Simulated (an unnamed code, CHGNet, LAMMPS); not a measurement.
## How well does each level of theory give the lattice parameter a of cubic perovskite BaSnO3?

Reference value: 4.116 Å (measured, temperature not stated, not corrected to a static lattice; as tabulated in Lee et al. (2017), arXiv:1707.09778).

```json
[
 {"level (code)": "ionic model pedone2006 (rigid ions, LAMMPS)", "value (Å)": "4.125"},
 {"level (code)": "CHGNet-r²SCAN", "value (Å)": "4.144"},
 {"level (code)": "LDA (unnamed code)", "value (Å)": "…"},
 {"level (code)": "PBE (unnamed code)", "value (Å)": "…"},
 {"level (code)": "PBE-D3(BJ) (unnamed code)", "value (Å)": "4.149"},
 {"level (code)": "PBE-D4 (unnamed code)", "value (Å)": "4.150"},
 {"level (code)": "rVV10 (unnamed code)", "value (Å)": "…"},
 {"level (code)": "r²SCAN (unnamed code)", "value (Å)": "…"},
 {"level (code)": "r²SCAN-D4 (unnamed code)", "value (Å)": "4.123"},
 {"level (code)": "r²SCAN+rVV10 (unnamed code)", "value (Å)": "4.118"},
 {"level (code)": "HSE06 (unnamed code)", "value (Å)": "4.122"},
 {"level (code)": "PBE0 (unnamed code)", "value (Å)": "4.121"}
]
```

Q: What belongs in the gaps?

A: 
- LDA (unnamed code), value (Å): 4.083
- PBE (unnamed code), value (Å): 4.176
- rVV10 (unnamed code), value (Å): 4.189
- r²SCAN (unnamed code), value (Å): 4.131

Differences against the reference: ionic model pedone2006 +0.22 %, CHGNet-r²SCAN +0.68 %, LDA -0.80 %, PBE +1.46 %, PBE-D3(BJ) +0.80 %, PBE-D4 +0.83 %, rVV10 +1.77 %, r²SCAN +0.36 %, r²SCAN-D4 +0.17 %, r²SCAN+rVV10 +0.05 %, HSE06 +0.15 %, PBE0 +0.12 %.

The reference's temperature isn't stated, so close values are not ranked against it. Off by more than 1.25 %, or 1.75 % on the side where a correction would as a rule narrow the miss (bounds picked here): rVV10 (+1.77 %), PBE (+1.46 %).

The measured value isn't corrected to a static lattice, so vibrations enter the comparison. A static lattice is as a rule a little smaller than the measured one.  Cutoffs and k meshes differ between the levels. The unnamed code's density-functional and Hartree–Fock values are scalar-relativistic unless marked +SOC, with PAW data made under PBE.

Empirical potentials (ionic model pedone2006) are fitted to chosen data: where that held the value shown, agreement is built in, and what lay outside the fit can be far off. Machine-learned potentials (CHGNet-r²SCAN) are trained on DFT data: a solid inside that data is no test of them.

Differences are worked out from the printed values.
